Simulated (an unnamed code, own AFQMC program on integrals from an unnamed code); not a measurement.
# SiC− (doublet): quantum Monte Carlo beside coupled cluster, aug-cc-pVDZ, part 2 of 2

unnamed code, Gaussian basis, and an in-house AFQMC program on its integrals; all values are calculated; aug-cc-pVDZ, frozen cores. Earlier steps stand in the parts before.

## 12. Phaseless AFQMC, CISD trial on UHF

It reads the integrals that the CCSD(T) run on this determinant wrote.

The run is started by

```sh
$ afqmc ham --method phaseless --trial cisd --walkers 60 --populations 1 --least-time 40 --time-step 0.005 --steps-per-block 50 --equilibration-blocks 28 --max-blocks 300 --target-error 0.00036 --factor-cut 1e-05 --start spin_pure --seed 4715 --release-times 0.24,0.51,0.99,1.62,2.4 --release-step 0.03 --release-every 4 --taylor-order 6
```

Output:

```text
orbitals 44  electrons 5 4  factors 322 of 520
reference energy -326.66595383 Eh
CCSD correlation -0.21688419 Eh in 17 cycles, weight of the determinant in the CISD state 0.6727
energy of the start -326.833325 Eh
 block  time / (1/Eh)  mean weight  energy / Eh
     1     0.250  1.0018  -326.852589
     2     0.500  1.0006  -326.864443
     3     0.750  1.0012  -326.868982
     4     1.000  0.9984  -326.873505
     5     1.250  1.0016  -326.878989
     6     1.500  1.0004  -326.886249
     7     1.750  0.9996  -326.891126
     8     2.000  1.0002  -326.894556
     9     2.250  0.9990  -326.893029
    10     2.500  0.9987  -326.891868
    17     4.250  0.9972  -326.903176
    25     6.250  1.0003  -326.890590
    33     8.250  0.9996  -326.898988
    41    10.250  1.0020  -326.891551
    49    12.250  0.9998  -326.905881
    57    14.250  1.0003  -326.901226
    65    16.250  1.0010  -326.893237
    73    18.250  1.0010  -326.898637
    81    20.250  0.9983  -326.928175
    89    22.250  1.0009  -326.919845
    97    24.250  0.9998  -326.906640
   105    26.250  1.0006  -326.889815
   113    28.250  0.9993  -326.895376
   121    30.250  0.9991  -326.896695
   129    32.250  0.9992  -326.907465
   137    34.250  0.9994  -326.900379
   145    36.250  1.0016  -326.895443
   153    38.250  1.0003  -326.893327
   161    40.250  0.9978  -326.905787
   169    42.250  1.0013  -326.907078
   177    44.250  0.9990  -326.912277
   185    46.250  0.9993  -326.907778
   193    48.250  1.0000  -326.890110
   201    50.250  1.0005  -326.902268
   209    52.250  0.9988  -326.897990
   217    54.250  1.0021  -326.913189
   225    56.250  1.0005  -326.890308
   233    58.250  0.9984  -326.892664
   241    60.250  0.9997  -326.892245
   249    62.250  0.9972  -326.910993
   257    64.250  0.9989  -326.899959
   265    66.250  0.9999  -326.882897
   273    68.250  1.0022  -326.901960
   281    70.250  0.9983  -326.896665
   289    72.250  1.0002  -326.894624
   297    74.250  1.0012  -326.898925
   305    76.250  0.9984  -326.903804
   313    78.250  1.0002  -326.906567
   321    80.250  1.0008  -326.904014
blocks merged  error / Eh  count
     1  0.000481  300
     2  0.000601  150
     4  0.000735  75
     8  0.000923  37
    16  0.001003  18
    32  0.001200  9
released: time / (1/Eh)  energy / Eh  error  mean overlap
  0.24  -326.901793  0.001147  1.0005
  0.51  -326.900754  0.001115  1.0153
  0.99  -326.903832  0.001300  0.9990
  1.62  -326.904148  0.001564  0.9981
  2.40  -326.904994  0.001987  1.0125
energy -326.900885 +/- 0.001003 Eh
```

Energy -8895.4262 ± 0.0273 eV. Caveats: constraint bias not in the error; error above the target.

## 13. Phaseless AFQMC, single-determinant trial on UHF

It reads the integrals that the CCSD(T) run on this determinant wrote.

The run is started by

```sh
$ afqmc ham --method phaseless --trial hf --walkers 120 --populations 1 --least-time 40 --time-step 0.005 --steps-per-block 20 --equilibration-blocks 112 --max-blocks 600 --target-error 0.00108 --factor-cut 1e-05 --start spin_pure --seed 9488 --taylor-order 6
```

Output:

```text
orbitals 44  electrons 5 4  factors 322 of 520
reference energy -326.66595383 Eh
CCSD correlation -0.21688419 Eh in 17 cycles, weight of the determinant in the CISD state 0.6727
energy of the start -326.684341 Eh
 block  time / (1/Eh)  mean weight  energy / Eh
     1     0.100  1.0021  -326.721183
     2     0.200  1.0006  -326.748195
     3     0.300  0.9999  -326.767807
     4     0.400  1.0003  -326.789940
     5     0.500  1.0027  -326.810340
     6     0.600  1.0009  -326.825181
     7     0.700  1.0017  -326.834490
     8     0.800  1.0010  -326.851348
     9     0.900  1.0015  -326.853529
    10     1.000  0.9995  -326.872376
    18     1.800  0.9992  -326.889186
    35     3.500  1.0006  -326.873388
    52     5.200  1.0004  -326.909781
    69     6.900  1.0001  -326.932160
    86     8.600  1.0002  -326.896806
   103    10.300  0.9991  -326.913094
   120    12.000  0.9984  -326.894408
   137    13.700  1.0020  -326.907997
   154    15.400  0.9994  -326.882036
   171    17.100  1.0008  -326.934333
   188    18.800  0.9992  -326.874959
   205    20.500  0.9998  -326.928847
   222    22.200  1.0005  -326.931000
   239    23.900  0.9993  -326.897134
   256    25.600  1.0005  -326.895437
   273    27.300  1.0024  -326.910601
   290    29.000  0.9992  -326.885783
   307    30.700  0.9998  -326.933943
   324    32.400  0.9981  -326.887743
   341    34.100  0.9994  -326.923572
   358    35.800  0.9990  -326.898663
   375    37.500  0.9999  -326.921727
   392    39.200  1.0004  -326.877174
   409    40.900  1.0011  -326.890348
   426    42.600  1.0000  -326.918694
   443    44.300  1.0003  -326.932469
   460    46.000  1.0007  -326.902273
   477    47.700  1.0002  -326.945079
   494    49.400  0.9981  -326.854230
   511    51.100  0.9994  -326.895843
   528    52.800  0.9976  -326.879282
   545    54.500  1.0008  -326.892615
   562    56.200  0.9998  -326.886355
   579    57.900  1.0018  -326.887065
   596    59.600  0.9980  -326.910261
   613    61.300  0.9978  -326.929772
   630    63.000  1.0018  -326.925089
   647    64.700  0.9999  -326.928269
   664    66.400  0.9994  -326.893508
   681    68.100  1.0005  -326.890109
   698    69.800  1.0008  -326.897590
blocks merged  error / Eh  count
     1  0.000885  600
     2  0.001201  300
     4  0.001608  150
     8  0.002013  75
    16  0.002452  37
    32  0.002728  18
    64  0.002143  9
energy -326.904116 +/- 0.002728 Eh
```

Energy -8895.5142 ± 0.0742 eV. Caveats: constraint bias not in the error; error above the target.

## 14. Free-projection AFQMC, CISD trial on UHF

It reads the integrals that the CCSD(T) run on this determinant wrote.

The run is started by

```sh
$ afqmc ham --method free --trial cisd --walkers 60 --time-step 0.03 --max-blocks 80 --target-error 0.00036 --factor-cut 1e-05 --seed 9677 --times 0,0.3,0.6,1.2,1.8,2.4,3.6,4.8,6 --taylor-order 8
```

Output:

```text
orbitals 44  electrons 5 4  factors 322 of 520
reference energy -326.66595383 Eh
CCSD correlation -0.21688419 Eh in 17 cycles, weight of the determinant in the CISD state 0.6727
repeat  energy at the last time / Eh  error
    10  -326.912137  0.006258
    20  -326.902750  0.003733
    30  -326.900434  0.003533
    40  -326.900958  0.002977
    50  -326.899959  0.002541
    60  -326.900303  0.002382
    70  -326.900220  0.002210
    80  -326.900981  0.002135
time / (1/Eh)  energy / Eh  error  mean overlap
  0.00  -326.882441  0.000487  1.4856
  0.30  -326.890199  0.000499  1.4743
  0.60  -326.893064  0.000544  1.4902
  1.20  -326.898257  0.000716  1.4936
  1.80  -326.899784  0.000871  1.4986
  2.40  -326.901462  0.000971  1.5146
  3.60  -326.904194  0.001500  1.4599
  4.80  -326.900055  0.001657  1.4920
  6.00  -326.900981  0.002135  1.5786
energy -326.900981 +/- 0.002135 Eh
```

Energy -8895.4289 ± 0.0581 eV. The run doesn't count as converged. Caveats: remainder of the start not in the error; start is not spin pure; error above the target.

## 15. CCSD(T) on ROHF

File in.yaml:

```yaml
crystal:
  periodic: [false, false, false]
  atoms:
    - {symbol: Si, position_ang: [0.000000, 0.000000, 0.000000]}
    - {symbol: C, position_ang: [0.000000, 0.000000, 1.665900]}
basis:
  gaussian: {orbitals: aug-cc-pVDZ}
total_charge: -1
magnetization: {spin_polarized: false, initial_magnetization: 1}
correlation: {method: ccsd_t, electrons: outside_noble_gas, hamiltonian_folder: ham}
```

The run is started by

```sh
$ dft run in.yaml --threads 1 --pin off --events-out ev --progress --plain --max-ram 1843MiB
```

Output (excerpt; [...] marks lines left out):

```text
Functional definition: HF
  name "HF"
  cite "Fock, Z. Phys. 61, 126 (1930) doi:10.1007/BF01340294"
  parent pbe
[...]
520 factors; integrals over basis functions are off by at most 6.7e-4 eV
[...]
mean field -8888.27395034 eV, -326.6380429866 hartree, gradient 1.3e-6 eV, S^2 0.750000; 5 other end points of the search recorded, 0 dependent functions left out
[...]
determinant -8888.27395034 eV, -326.6380429866 hartree, with singles and doubles -8894.50327141 eV, -326.8669663136 hartree
determinant -8888.21068856 eV, -326.6357181591 hartree, with singles and doubles -8894.93402649 eV, -326.8827962707 hartree
determinant -8888.27395034 eV, -326.6380429866 hartree, with singles and doubles -8894.50303292 eV, -326.8669575490 hartree
determinant -8888.21068856 eV, -326.6357181591 hartree, with singles and doubles -8894.93435650 eV, -326.8828083985 hartree
unrestricted determinant -8889.03344319 eV, -326.6659538339 hartree, S^2 1.7217
6 core orbitals not correlated: weight in the atoms' cores, before any rotation towards them, 1.000 or more for the frozen orbitals, at most 0.000 for the correlated occupied ones
reference -8888.21068856 eV, -326.6357181591 hartree; 5, 4 occupied and 39, 40 virtual orbitals, 520 factors
second order -6.21119560 eV of doubles, -0.08208015 eV of singles
cycle   1  -6.72366693 eV  change    1.0e-6 eV  update   1.8e-6
perturbative correction -0.48862237 eV, -0.0179565407 hartree
Total energy: -8895.42297786 eV, -326.9007649021 hartree
```

It took 6.5 s on 1 thread of Arm Neoverse V2, shared host; peak memory 0.35 GiB.

From the report: correlation -7.2123 eV; T1 0.052; largest double amplitude 0.08.

This run also writes the integrals to the folder ham.

## 16. CCSDT(Q) on ROHF

Edit in.yaml of step 15 so:

```diff
@@ -9,2 +9,2 @@
 magnetization: {spin_polarized: false, initial_magnetization: 1}
-correlation: {method: ccsd_t, electrons: outside_noble_gas, hamiltonian_folder: ham}
+correlation: {method: ccsdt_q, electrons: outside_noble_gas}
```

The command is unchanged.

Output (excerpt; [...] marks lines left out):

```text
Functional definition: HF
  name "HF"
  cite "Fock, Z. Phys. 61, 126 (1930) doi:10.1007/BF01340294"
  parent pbe
[...]
832 factors; integrals over basis functions are off by at most 1.4e-7 eV
[...]
mean field -8888.27397165 eV, -326.6380437696 hartree, gradient 1.3e-6 eV, S^2 0.750000; 5 other end points of the search recorded, 0 dependent functions left out
[...]
determinant -8888.27397165 eV, -326.6380437696 hartree, with singles and doubles -8894.50329284 eV, -326.8669671009 hartree
determinant -8888.21070964 eV, -326.6357189338 hartree, with singles and doubles -8894.93404531 eV, -326.8827969624 hartree
determinant -8888.27397165 eV, -326.6380437696 hartree, with singles and doubles -8894.50305444 eV, -326.8669583400 hartree
determinant -8888.21070964 eV, -326.6357189338 hartree, with singles and doubles -8894.93437573 eV, -326.8828091051 hartree
unrestricted determinant -8889.03346391 eV, -326.6659545953 hartree, S^2 1.7217
6 core orbitals not correlated: weight in the atoms' cores, before any rotation towards them, 1.000 or more for the frozen orbitals, at most 0.000 for the correlated occupied ones
reference -8888.21070964 eV, -326.6357189338 hartree; 5, 4 occupied and 39, 40 virtual orbitals, 832 factors
second order -6.21119847 eV of doubles, -0.08208015 eV of singles
cycle   1  -6.21406246 eV  change    8.1e-2 eV  update   1.5e-1
[...]
cycle  25  -7.24183927 eV  change    3.9e-7 eV  update   9.9e-7
perturbative correction -0.06202830 eV, -0.0022794979 hartree
Total energy: -8895.51457721 eV, -326.9041311162 hartree
```

Wall time 43 s (1 thread of Arm Neoverse V2, shared host); peak memory 0.59 GiB.

From the report: correlation -7.3039 eV; T1 0.053; largest double amplitude 0.09.

## 17. Phaseless AFQMC, CISD trial on ROHF

It reads the integrals that the CCSD(T) run on this determinant wrote.

The run is started by

```sh
$ afqmc ham --method phaseless --trial cisd --walkers 60 --populations 1 --least-time 40 --time-step 0.005 --steps-per-block 50 --equilibration-blocks 28 --max-blocks 300 --target-error 0.00036 --factor-cut 1e-05 --start spin_pure --seed 4715 --release-times 0.24,0.51,0.99,1.62,2.4 --release-step 0.03 --release-every 4 --taylor-order 6
```

Output:

```text
orbitals 44  electrons 5 4  factors 322 of 520
reference energy -326.63571816 Eh
CCSD correlation -0.24709009 Eh in 15 cycles, weight of the determinant in the CISD state 0.8008
energy of the start -326.882808 Eh
 block  time / (1/Eh)  mean weight  energy / Eh
     1     0.250  1.0019  -326.879209
     2     0.500  1.0008  -326.881579
     3     0.750  1.0002  -326.880754
     4     1.000  0.9981  -326.884203
     5     1.250  1.0010  -326.888391
     6     1.500  1.0000  -326.889130
     7     1.750  1.0000  -326.893421
     8     2.000  1.0006  -326.894275
     9     2.250  0.9997  -326.897114
    10     2.500  0.9990  -326.890403
    17     4.250  0.9976  -326.903844
    25     6.250  0.9997  -326.894363
    33     8.250  1.0003  -326.900784
    41    10.250  1.0004  -326.892969
    49    12.250  1.0004  -326.899759
    57    14.250  0.9998  -326.915228
    65    16.250  1.0004  -326.896704
    73    18.250  1.0015  -326.895088
    81    20.250  0.9990  -326.921121
    89    22.250  1.0015  -326.918827
    97    24.250  0.9997  -326.897890
   105    26.250  0.9999  -326.897579
   113    28.250  0.9999  -326.905418
   121    30.250  0.9991  -326.899818
   129    32.250  0.9998  -326.894287
   137    34.250  0.9998  -326.904372
   145    36.250  1.0016  -326.895275
   153    38.250  1.0013  -326.905316
   161    40.250  0.9988  -326.904463
   169    42.250  1.0018  -326.891333
   177    44.250  0.9982  -326.889514
   185    46.250  0.9996  -326.905759
   193    48.250  0.9990  -326.911950
   201    50.250  0.9860  -326.895689
   209    52.250  0.9983  -326.891757
   217    54.250  1.0023  -326.913862
   225    56.250  1.0011  -326.878730
   233    58.250  0.9980  -326.891920
   241    60.250  0.9994  -326.894966
   249    62.250  0.9974  -326.913160
   257    64.250  1.0001  -326.886807
   265    66.250  1.0004  -326.882795
   273    68.250  1.0018  -326.895536
   281    70.250  0.9992  -326.891022
   289    72.250  1.0008  -326.886761
   297    74.250  0.9994  -326.902462
   305    76.250  0.9993  -326.919187
   313    78.250  0.9990  -326.894496
   321    80.250  1.0010  -326.896601
blocks merged  error / Eh  count
     1  0.000504  300
     2  0.000634  150
     4  0.000759  75
     8  0.000925  37
    16  0.001019  18
    32  0.001106  9
released: time / (1/Eh)  energy / Eh  error  mean overlap
  0.24  -326.900208  0.001053  0.9957
  0.51  -326.899507  0.000956  1.0105
  0.99  -326.902581  0.001145  0.9887
  1.62  -326.902874  0.001050  1.0061
  2.40  -326.902983  0.001282  0.9987
energy -326.898871 +/- 0.001019 Eh
```

Energy -8895.3714 ± 0.0277 eV. Caveats: constraint bias not in the error; error above the target.

## 18. Phaseless AFQMC, single-determinant trial on ROHF

It reads the integrals that the CCSD(T) run on this determinant wrote.

The run is started by

```sh
$ afqmc ham --method phaseless --trial hf --walkers 120 --populations 1 --least-time 40 --time-step 0.005 --steps-per-block 20 --equilibration-blocks 112 --max-blocks 600 --target-error 0.00108 --factor-cut 1e-05 --start spin_pure --seed 9488 --taylor-order 6
```

Output:

```text
orbitals 44  electrons 5 4  factors 322 of 520
reference energy -326.63571816 Eh
CCSD correlation -0.24709009 Eh in 15 cycles, weight of the determinant in the CISD state 0.8008
energy of the start -326.635718 Eh
 block  time / (1/Eh)  mean weight  energy / Eh
     1     0.100  1.0018  -326.675933
     2     0.200  1.0006  -326.708356
     3     0.300  0.9998  -326.730088
     4     0.400  1.0011  -326.753464
     5     0.500  1.0029  -326.776446
     6     0.600  1.0005  -326.785691
     7     0.700  1.0015  -326.791596
     8     0.800  1.0006  -326.803971
     9     0.900  1.0012  -326.809632
    10     1.000  0.9995  -326.814189
    18     1.800  0.9989  -326.872839
    35     3.500  1.0007  -326.869994
    52     5.200  0.9992  -326.906406
    69     6.900  0.9990  -326.914396
    86     8.600  0.9994  -326.897681
   103    10.300  0.9992  -326.931618
   120    12.000  0.9995  -326.888186
   137    13.700  1.0022  -326.890176
   154    15.400  0.9991  -326.855589
   171    17.100  1.0004  -326.883145
   188    18.800  0.9984  -326.858815
   205    20.500  0.9997  -326.896222
   222    22.200  0.9996  -326.851033
   239    23.900  1.0001  -326.917170
   256    25.600  1.0000  -326.899859
   273    27.300  1.0013  -326.891468
   290    29.000  1.0002  -326.902532
   307    30.700  0.9991  -326.981329
   324    32.400  0.9980  -326.906602
   341    34.100  0.9997  -326.885102
   358    35.800  0.9994  -326.876814
   375    37.500  0.9997  -326.921565
   392    39.200  1.0002  -326.914068
   409    40.900  0.9999  -326.862370
   426    42.600  1.0015  -326.908746
   443    44.300  1.0006  -326.910083
   460    46.000  1.0011  -326.898287
   477    47.700  1.0013  -327.030744
   494    49.400  0.9985  -326.860757
   511    51.100  0.9990  -326.866978
   528    52.800  0.9988  -326.889534
   545    54.500  1.0010  -326.870710
   562    56.200  1.0000  -326.870368
   579    57.900  1.0026  -326.860338
   596    59.600  0.9987  -326.893105
   613    61.300  0.9979  -326.922423
   630    63.000  1.0016  -326.925278
   647    64.700  0.9987  -326.916483
   664    66.400  1.0005  -326.916246
   681    68.100  1.0005  -326.894067
   698    69.800  1.0005  -326.893895
blocks merged  error / Eh  count
     1  0.001105  600
     2  0.001486  300
     4  0.001987  150
     8  0.002506  75
    16  0.003189  37
    32  0.003781  18
    64  0.002426  9
energy -326.890948 +/- 0.003781 Eh
```

Hardware: 1 thread of Arm Neoverse V2, shared host.

Energy -8895.1559 ± 0.1029 eV. The run doesn't count as converged. Caveats: constraint bias not in the error; error above the target.

## 19. Free-projection AFQMC, CISD trial on ROHF

It reads the integrals that the CCSD(T) run on this determinant wrote.

The run is started by

```sh
$ afqmc ham --method free --trial cisd --walkers 60 --time-step 0.03 --max-blocks 80 --target-error 0.00036 --factor-cut 1e-05 --seed 9677 --times 0,0.3,0.6,1.2,1.8,2.4,3.6,4.8,6 --taylor-order 8
```

Output:

```text
orbitals 44  electrons 5 4  factors 322 of 520
reference energy -326.63571816 Eh
CCSD correlation -0.24709009 Eh in 15 cycles, weight of the determinant in the CISD state 0.8008
repeat  energy at the last time / Eh  error
    10  -326.913789  0.006385
    20  -326.903946  0.004048
    30  -326.903960  0.003019
    40  -326.902523  0.002437
    50  -326.903502  0.002130
    60  -326.903480  0.001813
    70  -326.902458  0.001677
    80  -326.903019  0.001666
time / (1/Eh)  energy / Eh  error  mean overlap
  0.00  -326.882671  0.000390  1.2479
  0.30  -326.891132  0.000424  1.2506
  0.60  -326.895340  0.000437  1.2599
  1.20  -326.899756  0.000549  1.2685
  1.80  -326.902565  0.000654  1.2548
  2.40  -326.903047  0.000798  1.2803
  3.60  -326.905273  0.001071  1.2574
  4.80  -326.902432  0.001364  1.2580
  6.00  -326.903019  0.001666  1.2876
energy -326.903019 +/- 0.001666 Eh
```

Energy -8895.4843 ± 0.0453 eV. The run doesn't count as converged. Caveats: remainder of the start not in the error; error above the target.

## 20. AFQMC on the ladder

On the UHF determinant, counted from CCSDT(Q) (a yardstick, not exact):

| level | energy (eV) | from CCSDT(Q) (meV) | statistical error (meV) |
| --- | --- | --- | --- |
| HF | -8889.0334 | +6481.0 |  |
| MP2 | -8893.5688 | +1945.7 |  |
| CCSD | -8894.9352 | +579.3 |  |
| CCSD(T) | -8895.3364 | +178.0 |  |
| CCSDT(Q) | -8895.5145 | 0.0 |  |
| Phaseless AFQMC, CISD trial, step 0.005, 60 walkers | -8895.4262 | +88.2 | 27.3 |
| Phaseless AFQMC, single-determinant trial, step 0.005, 120 walkers | -8895.5142 | +0.3 | 74.2 |

On the ROHF determinant, counted from CCSDT(Q) (a yardstick, not exact):

| level | energy (eV) | from CCSDT(Q) (meV) | statistical error (meV) |
| --- | --- | --- | --- |
| HF | -8888.2107 | +7303.9 |  |
| MP2 | -8894.5040 | +1010.6 |  |
| CCSD | -8894.9344 | +580.2 |  |
| CCSD(T) | -8895.4230 | +91.6 |  |
| CCSDT(Q) | -8895.5146 | 0.0 |  |
| Phaseless AFQMC, CISD trial, step 0.005, 60 walkers | -8895.3714 | +143.1 | 27.7 |

The functionals' totals stand on their own zeros and serve differences with other points: PBE -8905.375 eV; r2SCAN -8909.278 eV; PBE0 -8905.872 eV; B3LYP -8911.147 eV; wB97M-V -8909.686 eV; B2PLYP -8906.172 eV.

## 21. Summary of results

This closing draws on all 2 parts.

| quantity | value |
| --- | --- |
| CCSD(T) on UHF from CCSDT(Q) | +178.0 meV |
| Phaseless AFQMC, CISD trial on UHF from CCSDT(Q) | +88.2 ± 27.3 meV |
| Phaseless AFQMC, single-determinant trial on UHF from CCSDT(Q) | +0.3 ± 74.2 meV |
| CCSD(T) on ROHF from CCSDT(Q) | +91.6 meV |
| Phaseless AFQMC, CISD trial on ROHF from CCSDT(Q) | +143.1 ± 27.7 meV |

On UHF the phaseless walk with the CISD trial lies +88.2 meV from CCSDT(Q), 3 times its error bar. On ROHF the phaseless walk with the CISD trial lies +143.1 meV from CCSDT(Q), 5 times its error bar. Error bars are statistical and leave out the constraint, the time step and what remains of the start.
